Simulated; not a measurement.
## CsPbBr$_{3}$: computed property card

CsPbBr₃:
```
CsPbBr3
1.0
    5.86640     0.00000     0.00000
    0.00000     5.86640     0.00000
    0.00000     0.00000     5.86640
Cs Pb Br
1 1 3
Direct
  0.00000   0.00000   0.00000
  0.50000   0.50000   0.50000
  0.00000   0.50000   0.50000
  0.50000   0.50000   0.00000
  0.50000   0.00000   0.50000
```

Space group Pm-3m (No. 221), cubic perovskite; conventional cell a = 5.866 Å, b = 5.866 Å, c = 5.866 Å, α = 90.00°, β = 90.00°, γ = 90.00°.

Method: plane-wave PAW PBEsol. Structure relaxed to zero pressure with the same functional. Other levels are named where they apply.

Cell and energy:

* **Volume per atom**: 40.38 Å³
* **Density**: 4.77 g/cm³
* **Formation energy from the elements (no fitted shifts)**: -1.27 eV/atom

Electronic structure:

* **Band gap**: 1.42 eV (direct)
* **Valence-band maximum**: at R
* **Conduction-band minimum**: at R
* **Electron effective mass with spin–orbit coupling**: 0.048 mₑ (isotropic)
* **Hole effective mass**: 0.13 mₑ (isotropic)
* **Hole effective mass with spin–orbit coupling**: 0.047 mₑ (isotropic)
* **HSE06 gap on the PBEsol cell**: 2.06 eV
* **Gap with spin–orbit coupling**: 0.20 eV

Mechanics:

- Bulk modulus (Birch–Murnaghan fit): 21.4 GPa
- Pressure derivative B′: 4.7
- Elastic constants (relaxed ions, GPa): C11 = 51.4, C12 = 6.4, C44 = 4.1
- Mechanical stability: stable (all eigenvalues of C positive)
- Hill bulk and shear moduli: 21.4 and 8.7 GPa
- Young's modulus: 23.1 GPa
- Poisson's ratio: 0.32
- Debye temperature from the elastic constants: 132 K

Measured values beside these (the calculation is for a static lattice, so differences also hold thermal and zero-point effects unless the basis says static lattice):

```tsv
quantity	measured	PBEsol	basis and source
a (Å)	5.874	5.866	high temperature; as given in Roberto L. Moreira, Anderson Dias, Journal of Physics and Chemistry of Solids (2007), arXiv:cond-mat/0703451
```

This is a known high-temperature phase of the composition, computed here at zero pressure and temperature. Symmetry was held in the PBEsol relaxation; whether a distortion lowers the energy is not shown. The references are the lowest solids computed at this level, not always the standard phases. Scalar-relativistic: spin–orbit coupling is off unless named, which matters more the heavier the elements.

Potentials: the later of the program's two PAW sets.
